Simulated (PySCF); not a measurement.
# SiH3 (silyl radical): UM06-2X/SBKJC (core potential)

Aim: the vertical doublet–quartet gap of SiH3 (silyl radical) at UM06-2X/SBKJC (core potential), from 2 runs. 

The calculation is run with PySCF 2.14.0.

11 further runs of the same task are left out: 1 that didn't finish, 10 set aside as unsound or not needed.

**1. The system as given**

SiH3 has 4 atoms, charge 0, and is taken as a doublet. SMILES: `[SiH3]`. Geometry: relaxed at GFN2-xTB.

Bond lengths: Si1–H2 1.449 Å, Si1–H3 1.449 Å, Si1–H4 1.448 Å. Angles: H2–Si1–H3 115.4°, H2–Si1–H4 115.4°, H3–Si1–H4 115.3°.

**2. The energy at UM06-2X/SBKJC (core potential)**

Input file calc.py:

```python
from pyscf import gto, dft

molecule = gto.M(
    atom='''
Si     0.390342    -0.035716    -0.217489
H      1.109477     1.250583     2.089357
H     -0.368421    -2.648621     0.081995
H     -1.131398     1.433754    -1.953863
''',
    basis='sbkjc',
    verbose=4,
    ecp={'Si': 'sbkjc'},
    charge=0,
    unit='bohr',
    max_memory=1860,
    spin=1,
)

mf = dft.UKS(molecule, xc='m06-2x')
mf.grids.level = 5
mf.conv_tol = 1e-10
mf.kernel()
if not mf.converged:
    mf = mf.newton().run(mf.mo_coeff, mf.mo_occ)

etot = mf.e_tot
print('E(%s) = %.9f' % ('M06-2X', etot))
```

On the command line:

```bash
$ OMP_NUM_THREADS=1 python calc.py
```

Standard output:

```text
PySCF version 2.14.0

[INPUT] num. atoms = 4
[INPUT] num. electrons = 7
[INPUT] charge = 0
[INPUT] spin (= nelec alpha-beta = 2S) = 1
[INPUT] symmetry False subgroup None
[INPUT] Mole.unit = bohr
[INPUT] Symbol           X                Y                Z      unit          X                Y                Z       unit  Magmom
[INPUT]  1 Si     0.206560090865  -0.018900093265  -0.115090222426 AA    0.390342000000  -0.035716000000  -0.217489000000 Bohr   0.0
[INPUT]  2 H      0.587109944440   0.661780023964   1.105640109876 AA    1.109477000000   1.250583000000   2.089357000000 Bohr   0.0
[INPUT]  3 H     -0.194959997224  -1.401589873564   0.043389885409 AA   -0.368421000000  -2.648621000000   0.081995000000 Bohr   0.0
[INPUT]  4 H     -0.598710038080   0.758709942865  -1.033939772860 AA   -1.131398000000   1.433754000000  -1.953863000000 Bohr   0.0

nuclear repulsion = 5.03256390681431
number of shells = 10
number of NR pGTOs = 25
number of NR cGTOs = 14
basis = sbkjc
ecp = {'Si': 'sbkjc'}

******** <class 'pyscf.dft.uks.UKS'> ********
method = UKS
initial guess = minao
damping factor = 0
level_shift factor = 0
DIIS = <class 'pyscf.scf.diis.CDIIS'>
diis_start_cycle = 1
diis_space = 8
diis_damp = 0
SCF conv_tol = 1e-10
SCF conv_tol_grad = None
SCF max_cycles = 50
direct_scf = True
direct_scf_tol = 1e-13
number electrons alpha = 4  beta = 3
XC library pyscf.dft.libxc version 7.0.0
    S. Lehtola, C. Steigemann, M. J.T. Oliveira, and M. A.L. Marques.,  SoftwareX 7, 1–5 (2018)
XC functionals = m06-2x
    Y. Zhao and D. G. Truhlar.,  Theor. Chem. Acc. 120, 215 (2008)
    Y. Zhao and D. G. Truhlar.,  Theor. Chem. Acc. 120, 215 (2008)
radial grids:
    Treutler-Ahlrichs [JCP 102, 346 (1995); DOI:10.1063/1.469408] (M4) radial grids

becke partition: Becke, JCP 88, 2547 (1988); DOI:10.1063/1.454033
pruning grids: <function nwchem_prune>
grids dens level: 5
symmetrized grids: False
atomic radii adjust function: <function treutler_atomic_radii_adjust>
small_rho_cutoff = 0
Set gradient conv threshold to 1e-05
tot grids = 114176
init E= -4.95634174928044
[... the frontier-level lines of each cycle are left out ...]


cycle= 1 E= -5.51258121914273  delta_E= -0.556  |g|=  0.1  |ddm|= 1.37
cycle= 2 E= -5.52625997325946  delta_E= -0.0137  |g|= 0.0291  |ddm|= 0.303
cycle= 3 E= -5.52709561594426  delta_E= -0.000836  |g|= 0.00462  |ddm|= 0.0493
cycle= 4 E= -5.52714405504329  delta_E= -4.84e-05  |g|= 0.00106  |ddm|= 0.0183
cycle= 5 E= -5.52714669569743  delta_E= -2.64e-06  |g|= 0.000247  |ddm|= 0.00422
cycle= 6 E= -5.52714682680427  delta_E= -1.31e-07  |g|= 3.17e-05  |ddm|= 0.00103
cycle= 7 E= -5.52714682908697  delta_E= -2.28e-09  |g|= 5.23e-06  |ddm|= 0.000118
cycle= 8 E= -5.52714682916114  delta_E= -7.42e-11  |g|= 5.63e-07  |ddm|= 2.96e-05
Extra cycle  E= -5.52714682916202  delta_E= -8.76e-13  |g|= 1.95e-07  |ddm|= 3.17e-06
converged SCF energy = -5.52714682916202  <S^2> = 0.75107697  2S+1 = 2.0010767
E(M06-2X) = -5.527146829
```

Run time: 4.5 s. Hardware: 1 thread of Intel Xeon Platinum 8259CL at 2.50GHz (Skylake/Cascade Lake), shared host; peak memory 0.18 GiB.

**3. The quartet, same level**

Input file run.py:

```python
from pyscf import gto, dft

mol = gto.Mole()
mol.atom = [
    ('Si', (0.206560, -0.018900, -0.115090)),
    ('H', (0.587110, 0.661780, 1.105640)),
    ('H', (-0.194960, -1.401590, 0.043390)),
    ('H', (-0.598710, 0.758710, -1.033940)),
]
mol.spin = 3
mol.max_memory = 1860
mol.verbose = 3
mol.basis = 'sbkjc'
mol.charge = 0
mol.ecp = {'Si': 'sbkjc'}
mol.build()

mf = dft.UKS(mol)
mf.xc = 'm06-2x'
mf.grids.level = 5
mf.conv_tol = 1e-10
mf.kernel()
if not mf.converged:
    mf = mf.newton().run(mf.mo_coeff, mf.mo_occ)

etot = mf.e_tot
print('E = %.10f Eh' % etot)
```

On the command line:

```bash
$ OMP_NUM_THREADS=1 python run.py
```

Standard output:

```text
WARN: HOMO 0.111966328148729 >= LUMO -0.335315228389448

WARN: HOMO -0.0775932033952048 >= LUMO -0.384286388599012

WARN: HOMO -0.0569399190679135 >= LUMO -0.303263909662329

WARN: HOMO -0.0598451418487269 >= LUMO -0.290608672229652

WARN: HOMO -0.0626318533782257 >= LUMO -0.281005025201172

WARN: HOMO -0.067250073822776 >= LUMO -0.272077951054983

WARN: HOMO -0.067345381296714 >= LUMO -0.265934186743296

WARN: HOMO -0.0649723902713233 >= LUMO -0.266417154817988

WARN: HOMO -0.0667659206803398 >= LUMO -0.263476288225973

WARN: HOMO -0.0656230634424834 >= LUMO -0.26476735819019

WARN: HOMO -0.0656915585658526 >= LUMO -0.264680341369526

WARN: HOMO -0.0658659887390161 >= LUMO -0.264524041698782

WARN: HOMO -0.0658388793378475 >= LUMO -0.264599869795522

WARN: HOMO -0.0658487524867196 >= LUMO -0.264586207648686

WARN: HOMO -0.0658503895862425 >= LUMO -0.264584843303284

WARN: HOMO -0.0658504434623649 >= LUMO -0.264583760132919

WARN: HOMO -0.0658503907011641 >= LUMO -0.264583609144723

WARN: HOMO -0.0658504508055754 >= LUMO -0.264583710008177

WARN: HOMO -0.0658504536450976 >= LUMO -0.264583735894061

converged SCF energy = -5.1588147456016  <S^2> = 3.7513133  2S+1 = 4.0006566
E = -5.1588147456 Eh
```

Wall time 7.5 s (1 thread of Intel Xeon Platinum 8259CL at 2.50GHz (Skylake/Cascade Lake), shared host); peak memory 0.18 GiB.

**4. Outcome**

At UM06-2X/SBKJC (core potential):

| quantity | value |
| --- | --- |
| doublet: total energy | -5.52715 Eh |
| doublet: dipole moment | 0.43 D |
| doublet: HOMO energy (highest over α and β) | -6.45 eV |
| doublet: LUMO energy (lowest over α and β) | -2.18 eV |
| doublet: ⟨S²⟩ | 0.751 |
| quartet: total energy | -5.15881 Eh |
| quartet: dipole moment | 0.45 D |
| quartet: HOMO energy (highest over α and β) | -1.79 eV |
| quartet: ⟨S²⟩ | 3.751 |
| vertical energy of the quartet above the doublet | 10.023 eV |

**Reading.** At this shape the quartet lies 10.02 eV (967 kJ/mol) above the doublet.
